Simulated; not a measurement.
# C₃H₁₀Si: one molecule under many settings

Aim: run C₃H₁₀Si under a spread of inputs, and see what each costs and gives.

The runs use an electronic-structure code, Gaussian basis; the settings change from run to run.

## Step 1: The molecule

The geometry comes from an earlier relaxation with PBE0-D4 in a triple-zeta def2 set; it is a stationary point, not always the lowest conformer.

SMILES `CC(C)[SiH3]`, 14 atoms, charge 0, spin multiplicity 1.

Atoms are counted from 1 here; the program's logs count them from 0.

Bond lengths: C1–C2 1.526 Å, C1–H5 1.093 Å, C1–H6 1.095 Å, C1–H7 1.094 Å, C2–C3 1.526 Å, C2–Si4 1.884 Å, C2–H8 1.098 Å, C3–H9 1.094 Å, C3–H10 1.093 Å, C3–H11 1.095 Å, Si4–H12 1.489 Å, Si4–H13 1.490 Å, Si4–H14 1.489 Å. Angles: C2–C1–H5 112.1°, C2–C1–H6 110.9°, C2–C1–H7 111.1°, H5–C1–H6 107.7°, H5–C1–H7 107.6°, H6–C1–H7 107.3°, C1–C2–C3 111.4°, C1–C2–Si4 111.1°, C1–C2–H8 108.5°, C3–C2–Si4 111.1°, C3–C2–H8 108.5°, Si4–C2–H8 106.1°, C2–C3–H9 111.1°, C2–C3–H10 112.1°, C2–C3–H11 110.9°, H9–C3–H10 107.6°, H9–C3–H11 107.3°, H10–C3–H11 107.7° and more.

## Step 2: BHLYP/def2-mTZVP

Set apart from the defaults: a grid of angular degree 11, high accuracy, the search for lower states set to off.

in.yaml

```yaml
crystal:
  periodic: [false, false, false]
  atoms:
    - {symbol: C, position_ang: [-0.718018, 0.934386, -0.956339]}
    - {symbol: C, position_ang: [-0.355039, 0.100900, 0.269473]}
    - {symbol: C, position_ang: [0.763771, 0.753641, 1.076462]}
    - {symbol: Si, position_ang: [0.100059, -1.660352, -0.219162]}
    - {symbol: H, position_ang: [-1.545734, 0.497142, -1.520328]}
    - {symbol: H, position_ang: [-1.012081, 1.948291, -0.666098]}
    - {symbol: H, position_ang: [0.134377, 1.025663, -1.636768]}
    - {symbol: H, position_ang: [-1.243250, 0.018745, 0.909630]}
    - {symbol: H, position_ang: [1.680120, 0.836417, 0.483713]}
    - {symbol: H, position_ang: [1.004190, 0.186454, 1.979156]}
    - {symbol: H, position_ang: [0.483532, 1.766218, 1.384482]}
    - {symbol: H, position_ang: [0.408903, -2.480613, 0.984931]}
    - {symbol: H, position_ang: [1.302864, -1.647104, -1.099241]}
    - {symbol: H, position_ang: [-1.016696, -2.308987, -0.960910]}
basis:
  gaussian: {orbitals: def2-mTZVP, final_grid: {core_spheres: 5, valence_spheres: 4, degree: 11}}
hamiltonian: {xc: {name: BHLYP}}
accuracy: high
scf: {lower_state_search: off}
output: {forces: true}
```

Started as:

```console
$ dft run in.yaml --threads 4 --pin off --events-out ev --progress --plain --max-ram 10444MiB
```

The log of the run:

```text
Functional definition: BHLYP
  name "BHLYP"
  cite "Becke, J. Chem. Phys. 98, 1372 (1993) doi:10.1063/1.464304"
  cite "Becke, Phys. Rev. A 38, 3098 (1988) doi:10.1103/PhysRevA.38.3098"
  cite "Lee, Yang & Parr, Phys. Rev. B 37, 785 (1988) doi:10.1103/PhysRevB.37.785"
  parameter a = 0.5
  exchange = (1 - a)*b88_x + a*exact_x
  correlation = lyp_c
these checks for a lower state are left out or cut short: stability, starts, cluster_reference, orbital_swaps, neighbouring_geometries, increment
2413 factors; integrals over basis functions are off by at most 3.8e-9 eV
mean field evaluation 1: about -11144.0312 eV, gradient 5.2e1 eV
mean field evaluation 2: about -11144.4922 eV, gradient 4.9e1 eV
mean field evaluation 4: about -11150.4847 eV, gradient 1.8e0 eV
mean field evaluation 8: about -11150.5067 eV, gradient 6.6e-2 eV
mean field evaluation 16: about -11150.5067 eV, gradient 6.2e-6 eV
mean field -11150.50672620 eV, -409.7735641029 hartree, gradient 5.5e-8 eV, S^2 0.000000; 0 other end points of the search recorded, 0 dependent functions left out
the calculation of the forces begins
reference -11150.50679158 eV, -409.7735665055 hartree; 21, 21 occupied and 88, 88 virtual orbitals, 2413 factors
Total energy: -11150.50679158 eV, -409.7735665055 hartree
Atom 0 at    -0.718018     0.934386    -0.956339 Å, force    -0.126999     0.080485    -0.079934 eV/Å
Atom 1 at    -0.355039     0.100900     0.269473 Å, force    -0.177186     0.044481     0.132991 eV/Å
Atom 2 at     0.763771     0.753641     1.076462 Å, force     0.043607     0.059505     0.153675 eV/Å
Atom 3 at     0.100059    -1.660352    -0.219162 Å, force     0.104744    -0.301598    -0.103494 eV/Å
Atom 4 at    -1.545734     0.497142    -1.520328 Å, force     0.231688     0.160013     0.155013 eV/Å
Atom 5 at    -1.012081     1.948291    -0.666098 Å, force     0.079330    -0.243544    -0.139811 eV/Å
Atom 6 at     0.134377     1.025663    -1.636768 Å, force    -0.200549    -0.028826     0.155076 eV/Å
Atom 7 at    -1.243250     0.018745     0.909630 Å, force     0.239443     0.051061    -0.169935 eV/Å
Atom 8 at     1.680120     0.836417     0.483713 Å, force    -0.211802    -0.027329     0.139740 eV/Å
Atom 9 at     1.004190     0.186454     1.979156 Å, force    -0.061111     0.195828    -0.247719 eV/Å
Atom 10 at     0.483532     1.766218     1.384482 Å, force     0.136401    -0.250671    -0.061036 eV/Å
Atom 11 at     0.408903    -2.480613     0.984931 Å, force    -0.045884     0.141080    -0.196269 eV/Å
Atom 12 at     1.302864    -1.647104    -1.099241 Å, force    -0.195856     0.006589     0.144794 eV/Å
Atom 13 at    -1.016696    -2.308987    -0.960910 Å, force     0.184173     0.112926     0.116907 eV/Å
Dipole moment:    -0.057827     0.152370     0.055750 e Å
Checks for a lower state left out: stability, starts, cluster_reference, orbital_swaps, neighbouring_geometries, increment
```

It took 2.5 s on 4 threads of AMD EPYC 7B13, shared host; peak memory 0.32 GiB.

Largest force 0.336 eV/Å, dipole 0.83 D.

## Step 3: BLYP/6-31++G**

Options: unrestricted orbitals, a grid of angular degree 47.

in.yaml, as its differences from that of step 2:

```diff
@@ -18,6 +18,5 @@
 basis:
-  gaussian: {orbitals: def2-mTZVP, final_grid: {core_spheres: 5, valence_spheres: 4, degree: 11}}
-hamiltonian: {xc: {name: BHLYP}}
-accuracy: high
-scf: {lower_state_search: off}
+  gaussian: {orbitals: "6-31++G**", final_grid: {core_spheres: 20, valence_spheres: 16, degree: 47}}
+magnetization: {spin_polarized: true, initial_magnetization: 0}
+hamiltonian: {xc: {name: BLYP}}
 output: {forces: true}
```

The command is unchanged.

The log of the run:

```text
Functional definition: BLYP
  name "BLYP"
  cite "Becke, Phys. Rev. A 38, 3098 (1988) doi:10.1103/PhysRevA.38.3098"
  cite "Lee, Yang & Parr, Phys. Rev. B 37, 785 (1988) doi:10.1103/PhysRevB.37.785"
  parameter beta = 0.0042
  parameter a = 0.04918
  parameter b = 0.132
  parameter c = 0.2533
  parameter d = 0.349
  exchange = b88_x(beta = beta)
  correlation = lyp_c(a = a, b = b, c = c, d = d)
1443 factors; their error is unknown
mean field evaluation 1: about -11129.6551 eV, gradient 6.2e1 eV
mean field evaluation 2: about -11042.2522 eV, gradient 1.3e2 eV
mean field evaluation 4: about -11148.4387 eV, gradient 1.3e1 eV
mean field evaluation 8: about -11149.2185 eV, gradient 2.3e-1 eV
mean field evaluation 16: about -11149.1383 eV, gradient 1.6e-4 eV
mean field -11149.13825372 eV, -409.7232736671 hartree, gradient 3.2e-5 eV, S^2 0.000000; 0 other end points of the search recorded, 0 dependent functions left out
the calculation of the forces begins
reference -11149.13875536 eV, -409.7232921017 hartree; 21, 21 occupied and 119, 119 virtual orbitals, 1443 factors
Total energy: -11149.13875536 eV, -409.7232921017 hartree
Atom 0 at    -0.718018     0.934386    -0.956339 Å, force    -0.110586     0.154467    -0.237538 eV/Å
Atom 1 at    -0.355039     0.100900     0.269473 Å, force    -0.140020    -0.152742     0.088499 eV/Å
Atom 2 at     0.763771     0.753641     1.076462 Å, force     0.203730     0.116114     0.193625 eV/Å
Atom 3 at     0.100059    -1.660352    -0.219162 Å, force     0.070040    -0.422155    -0.088548 eV/Å
Atom 4 at    -1.545734     0.497142    -1.520328 Å, force    -0.258240    -0.095014    -0.190154 eV/Å
Atom 5 at    -1.012081     1.948291    -0.666098 Å, force    -0.102123     0.327751     0.055310 eV/Å
Atom 6 at     0.134377     1.025663    -1.636768 Å, force     0.234590     0.058360    -0.225910 eV/Å
Atom 7 at    -1.243250     0.018745     0.909630 Å, force    -0.268720    -0.017119     0.194413 eV/Å
Atom 8 at     1.680120     0.836417     0.483713 Å, force     0.291652     0.051265    -0.147921 eV/Å
Atom 9 at     1.004190     0.186454     1.979156 Å, force     0.092127    -0.137656     0.290560 eV/Å
Atom 10 at     0.483532     1.766218     1.384482 Å, force    -0.056240     0.322251     0.117823 eV/Å
Atom 11 at     0.408903    -2.480613     0.984931 Å, force     0.033287    -0.102929     0.115106 eV/Å
Atom 12 at     1.302864    -1.647104    -1.099241 Å, force     0.117980    -0.016775    -0.087617 eV/Å
Atom 13 at    -1.016696    -2.308987    -0.960910 Å, force    -0.107477    -0.085818    -0.077648 eV/Å
Dipole moment:    -0.059158     0.161908     0.057573 e Å
```

It took 4.5 s on 4 threads of AMD EPYC 7B13, shared host; peak memory 0.29 GiB.

Largest force 0.437 eV/Å, dipole 0.87 D, ⟨S²⟩ 0.000.

## Step 4: wPBEh/6-31G*

in.yaml, as its differences from that of step 3:

```diff
@@ -18,5 +18,3 @@
 basis:
-  gaussian: {orbitals: "6-31++G**", final_grid: {core_spheres: 20, valence_spheres: 16, degree: 47}}
-magnetization: {spin_polarized: true, initial_magnetization: 0}
-hamiltonian: {xc: {name: BLYP}}
-output: {forces: true}
+  gaussian: {orbitals: "6-31G*"}
+hamiltonian: {xc: {name: wPBEh}}
```

The command is unchanged.

The log of the run:

```text
Functional definition: wPBEh
  name "wPBEh"
  cite "Heyd, Scuseria & Ernzerhof, J. Chem. Phys. 118, 8207 (2003) doi:10.1063/1.1564060"
  cite "Krukau, Vydrov, Izmaylov & Scuseria, J. Chem. Phys. 125, 224106 (2006) doi:10.1063/1.2404663"
  cite "Heyd & Scuseria, J. Chem. Phys. 120, 7274 (2004) doi:10.1063/1.1668634"
  cite "Ernzerhof & Perdew, J. Chem. Phys. 109, 3313 (1998) doi:10.1063/1.476928"
  cite "Perdew, Burke & Ernzerhof, Phys. Rev. Lett. 77, 3865 (1996) doi:10.1103/PhysRevLett.77.3865"
  parent pbe
  parameter a = 0.25
  parameter omega = 0.11/bohr
  exchange = wpbe_x - a*pbe_x_sr(omega) + a*exact_x_sr(omega)
  correlation = pbe_c
917 factors; integrals over basis functions are off by at most 8.0e-4 eV
136 factors; integrals over basis functions are off by at most 3.2e-7 eV
mean field evaluation 1: about -11138.0701 eV, gradient 5.0e1 eV
mean field evaluation 2: about -11134.0440 eV, gradient 6.3e1 eV
mean field evaluation 4: about -11144.2311 eV, gradient 2.3e0 eV
mean field evaluation 8: about -11144.5511 eV, gradient 1.4e-1 eV
mean field evaluation 16: about -11144.5512 eV, gradient 6.1e-6 eV
mean field -11144.55120475 eV, -409.5547027265 hartree, gradient 6.2e-6 eV, S^2 0.000000; 0 other end points of the search recorded, 0 dependent functions left out
reference -11144.55123502 eV, -409.5547038389 hartree; 21, 21 occupied and 63, 63 virtual orbitals, 917 factors
Total energy: -11144.55123502 eV, -409.5547038389 hartree
```

Wall time 0.95 s (4 threads of AMD EPYC 7B13, shared host).

## Step 5: RPBE/aug-cc-pVDZ

Set apart from the defaults: coordinates scaled by 1.25, D3(BJ) with three-body dispersion.

in.yaml

```yaml
crystal:
  periodic: [false, false, false]
  atoms:
    - {symbol: C, position_ang: [-0.897522, 1.167983, -1.195424]}
    - {symbol: C, position_ang: [-0.443798, 0.126125, 0.336841]}
    - {symbol: C, position_ang: [0.954714, 0.942051, 1.345578]}
    - {symbol: Si, position_ang: [0.125073, -2.075440, -0.273953]}
    - {symbol: H, position_ang: [-1.932167, 0.621428, -1.900410]}
    - {symbol: H, position_ang: [-1.265101, 2.435363, -0.832622]}
    - {symbol: H, position_ang: [0.167972, 1.282079, -2.045960]}
    - {symbol: H, position_ang: [-1.554062, 0.023431, 1.137037]}
    - {symbol: H, position_ang: [2.100151, 1.045521, 0.604641]}
    - {symbol: H, position_ang: [1.255238, 0.233067, 2.473945]}
    - {symbol: H, position_ang: [0.604415, 2.207772, 1.730602]}
    - {symbol: H, position_ang: [0.511129, -3.100766, 1.231164]}
    - {symbol: H, position_ang: [1.628580, -2.058880, -1.374052]}
    - {symbol: H, position_ang: [-1.270870, -2.886234, -1.201138]}
basis:
  gaussian: {orbitals: aug-cc-pVDZ}
hamiltonian: {xc: {name: RPBE}, dispersion: d3bjatm}
output: {forces: true}
```

Same command.

The log of the run:

```text
Functional definition: RPBE
  name "RPBE"
  cite "Hammer, Hansen & Nørskov, Phys. Rev. B 59, 7413 (1999) doi:10.1103/PhysRevB.59.7413"
  cite "Perdew, Burke & Ernzerhof, Phys. Rev. Lett. 77, 3865 (1996) doi:10.1103/PhysRevLett.77.3865"
  parameter kappa = 0.804
  parameter beta = 0.06672455060314922
  exchange = rpbe_x(kappa = kappa, mu = beta*pi^2/3)
  correlation = pbe_c(beta = beta)
1685 factors; their error is unknown
mean field evaluation 1: about -11131.2967 eV, gradient 6.0e1 eV
mean field evaluation 2: about -11028.7566 eV, gradient 1.5e2 eV
mean field evaluation 4: about -11140.9051 eV, gradient 2.1e1 eV
mean field evaluation 8: about -11142.1085 eV, gradient 1.4e-1 eV
mean field evaluation 16: about -11142.0119 eV, gradient 5.9e-3 eV
mean field -11142.01187696 eV, -409.4613841514 hartree, gradient 1.5e-5 eV, S^2 0.000000; 0 other end points of the search recorded, 0 dependent functions left out
the calculation of the forces begins
reference -11142.01199792 eV, -409.4613885965 hartree; 21, 21 occupied and 165, 165 virtual orbitals, 1685 factors
Total energy: -11143.37112590 eV, -409.5113356287 hartree
Atom 0 at    -0.897522     1.167983    -1.195424 Å, force     0.014871     0.467768    -0.571382 eV/Å
Atom 1 at    -0.443798     0.126125     0.336841 Å, force    -0.528281     0.744296     0.450774 eV/Å
Atom 2 at     0.954714     0.942051     1.345578 Å, force     0.584935     0.398012     0.211346 eV/Å
Atom 3 at     0.125073    -2.075440    -0.273953 Å, force     0.085018     0.332884    -0.032766 eV/Å
Atom 4 at    -1.932167     0.621428    -1.900410 Å, force     3.027590     1.447861     2.205811 eV/Å
Atom 5 at    -1.265101     2.435363    -0.832622 Å, force     1.090353    -3.730990    -0.891954 eV/Å
Atom 6 at     0.167972     1.282079    -2.045960 Å, force    -3.031288    -0.433219     2.592958 eV/Å
Atom 7 at    -1.554062     0.023431     1.137037 Å, force     3.064790     0.365923    -2.201530 eV/Å
Atom 8 at     2.100151     1.045521     0.604641 Å, force    -3.431971    -0.381838     2.043405 eV/Å
Atom 9 at     1.255238     0.233067     2.473945 Å, force    -1.027414     1.941357    -3.362199 eV/Å
Atom 10 at     0.604415     2.207772     1.730602 Å, force     0.867012    -3.705055    -1.194006 eV/Å
Atom 11 at     0.511129    -3.100766     1.231164 Å, force    -0.543942     1.435494    -2.059600 eV/Å
Atom 12 at     1.628580    -2.058880    -1.374052 Å, force    -2.079836    -0.022826     1.521867 eV/Å
Atom 13 at    -1.270870    -2.886234    -1.201138 Å, force     1.908163     1.140332     1.287276 eV/Å
Dipole moment:    -0.042605     0.157264     0.045115 e Å
```

Wall time 2.2 s (4 threads of AMD EPYC 7B13, shared host); peak memory 0.26 GiB.

Largest force 4.016 eV/Å, dipole 0.81 D.

## Step 6: PBE0-DH/def2-mTZVPP

Set apart from the defaults: a grid of angular degree 47.

in.yaml

```yaml
crystal:
  periodic: [false, false, false]
  atoms:
    - {symbol: C, position_ang: [-0.718018, 0.934386, -0.956339]}
    - {symbol: C, position_ang: [-0.355039, 0.100900, 0.269473]}
    - {symbol: C, position_ang: [0.763771, 0.753641, 1.076462]}
    - {symbol: Si, position_ang: [0.100059, -1.660352, -0.219162]}
    - {symbol: H, position_ang: [-1.545734, 0.497142, -1.520328]}
    - {symbol: H, position_ang: [-1.012081, 1.948291, -0.666098]}
    - {symbol: H, position_ang: [0.134377, 1.025663, -1.636768]}
    - {symbol: H, position_ang: [-1.243250, 0.018745, 0.909630]}
    - {symbol: H, position_ang: [1.680120, 0.836417, 0.483713]}
    - {symbol: H, position_ang: [1.004190, 0.186454, 1.979156]}
    - {symbol: H, position_ang: [0.483532, 1.766218, 1.384482]}
    - {symbol: H, position_ang: [0.408903, -2.480613, 0.984931]}
    - {symbol: H, position_ang: [1.302864, -1.647104, -1.099241]}
    - {symbol: H, position_ang: [-1.016696, -2.308987, -0.960910]}
basis:
  gaussian: {orbitals: def2-mTZVPP, final_grid: {core_spheres: 20, valence_spheres: 16, degree: 47}}
hamiltonian: {xc: {name: PBE0-DH}}
```

Launched as before.

The log of the run:

```text
Functional definition: PBE0-DH
  name "PBE0-DH"
  cite "Brémond & Adamo, J. Chem. Phys. 135, 024106 (2011) doi:10.1063/1.3604569"
  cite "Perdew, Burke & Ernzerhof, Phys. Rev. Lett. 77, 3865 (1996) doi:10.1103/PhysRevLett.77.3865"
  parameter a = 1/2
  parameter c = 1/8
  exchange = (1 - a)*pbe_x + a*exact_x
  correlation = (1 - c)*pbe_c + c*(mp2_os + mp2_ss)
1266 factors; integrals over basis functions are off by at most 1.1e-3 eV
mean field evaluation 1: about -11137.5242 eV, gradient 4.6e1 eV
mean field evaluation 2: about -11137.5218 eV, gradient 4.6e1 eV
mean field evaluation 4: about -11142.5036 eV, gradient 3.2e0 eV
mean field evaluation 8: about -11142.5297 eV, gradient 3.8e-2 eV
mean field -11142.52972394 eV, -409.4804146768 hartree, gradient 7.3e-6 eV, S^2 0.000000; 0 other end points of the search recorded, 0 dependent functions left out
8 core orbitals not correlated: weight in the atoms' cores, before any rotation towards them, 1.000 or more for the frozen orbitals, at most 0.000 for the correlated occupied ones
reference -11142.52974479 eV, -409.4804154429 hartree; 13, 13 occupied and 113, 113 virtual orbitals, 1266 factors
second order -19.08170886 eV of doubles, -0.00000000 eV of singles
Total energy: -11144.91495839 eV, -409.5680704263 hartree
```

It took 2.5 s on 4 threads of AMD EPYC 7B13, shared host; peak memory 0.29 GiB.

## Step 7: r2SCAN0/def2-TZVPD

Options: multiplicity 3, D3(BJ) with three-body dispersion.

in.yaml, as its differences from that of step 6:

```diff
@@ -18,3 +18,4 @@
 basis:
-  gaussian: {orbitals: def2-mTZVPP, final_grid: {core_spheres: 20, valence_spheres: 16, degree: 47}}
-hamiltonian: {xc: {name: PBE0-DH}}
+  gaussian: {orbitals: def2-TZVPD}
+magnetization: {spin_polarized: true, initial_magnetization: 2}
+hamiltonian: {xc: {name: r2SCAN0}, dispersion: d3bjatm}
```

The command is unchanged.

The log of the run:

```text
Functional definition: r2SCAN0
  name "r2SCAN0"
  cite "Bursch, Neugebauer, Ehlert & Grimme, J. Chem. Phys. 156, 134105 (2022) doi:10.1063/5.0086040"
  cite "Furness, Kaplan, Ning, Perdew & Sun, J. Phys. Chem. Lett. 11, 8208 (2020) doi:10.1021/acs.jpclett.0c02405"
  cite "Furness, Kaplan, Ning, Perdew & Sun, J. Phys. Chem. Lett. 11, 9248 (2020) doi:10.1021/acs.jpclett.0c03077"
  parent r2scan
  parameter a = 0.25
  parameter k0 = 0.174
  parameter k1 = 0.065
  parameter a1 = 4.9479
  exchange = (1 - a)*r2scan_x(k0 = k0, k1 = k1, a1 = a1) + a*exact_x
  correlation = r2scan_c
1328 factors; their error is unknown
mean field evaluation 1: about -11130.5625 eV, gradient 4.6e1 eV
mean field evaluation 2: about -11105.7534 eV, gradient 7.7e1 eV
mean field evaluation 4: about -11141.3489 eV, gradient 1.4e1 eV
mean field evaluation 8: about -11143.0718 eV, gradient 1.1e0 eV
mean field evaluation 16: about -11143.0918 eV, gradient 1.3e-2 eV
mean field evaluation 32: about -11143.0918 eV, gradient 2.9e-5 eV
mean field -11143.09184159 eV, -409.5010721193 hartree, gradient 2.9e-5 eV, S^2 2.007140; 6 other end points of the search recorded, 0 dependent functions left out
reference -11143.09186211 eV, -409.5010728734 hartree; 22, 20 occupied and 222, 224 virtual orbitals, 1328 factors
Total energy: -11143.18550033 eV, -409.5045140148 hartree
```

Run time: 16 s. Hardware: 4 threads of AMD EPYC 7B13, shared host; peak memory 0.87 GiB.

⟨S²⟩ 2.007.

[end of part 1 of 2]
